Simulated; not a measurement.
## BaCd₂Ge₂ (I4/mmm)

These are results of DFT PBEsol, scalar-relativistic, plane waves, PAW, not measurements.

Settings: cutoff 420 eV, Γ-centred mesh 10×10×10 on the computed 5-atom cell, Gaussian smearing of 0.10 eV; no spin polarisation.

The structure is relaxed at this level of theory with its symmetry kept.

```cif
data_structure
_symmetry_space_group_name_H-M 'I4/mmm'
_symmetry_Int_Tables_number 139
_cell_length_a 4.6494
_cell_length_b 4.6494
_cell_length_c 11.2313
_cell_angle_alpha 90.000
_cell_angle_beta 90.000
_cell_angle_gamma 90.000
_cell_volume 242.79
loop_
_atom_site_label
_atom_site_type_symbol
_atom_site_symmetry_multiplicity
_atom_site_Wyckoff_symbol
_atom_site_fract_x
_atom_site_fract_y
_atom_site_fract_z
_atom_site_occupancy
Ba1 Ba 2 a 0.00000 0.00000 0.00000 1
Cd1 Cd 4 d 0.00000 0.50000 0.25000 1
Ge1 Ge 4 e 0.00000 0.00000 0.38667 1
```

| Quantity | Value |
| --- | --- |
| Space group | I4/mmm (No. 139) |
| Volume per atom | 24.28 Å³ |
| Formation energy from the elements' standard states (uncorrected) | -0.402 eV/atom |
| Kohn–Sham band gap | none (metal) |
| Density of states at the Fermi level | 1.51 states/eV per cell |
| Bulk modulus | 53 GPa |
| Its pressure derivative | 4.9 |
| Bader charges (e) | Ba (1 in the cell) 1.16, Cd (2 in the cell) 0.00, Ge (2 in the cell) -0.58 |

Spin-orbit coupling is left out, which matters for the bands of heavy elements.

Time and hardware: 9 of the runs behind this took 0.92 s to 5.3 min of wall time each (median 2.4 min), on 1 to 4 threads of AMD EPYC 7571 or Intel Xeon 6975P-C (Granite Rapids), where recorded. Of these: PBEsol cell relaxation, 1.8 min on one thread; PBEsol single point, 5.3 min on one thread. The times give a sense of scale, and aren't a controlled comparison. Some hosts were shared, so the times are rough. The program was a development build.
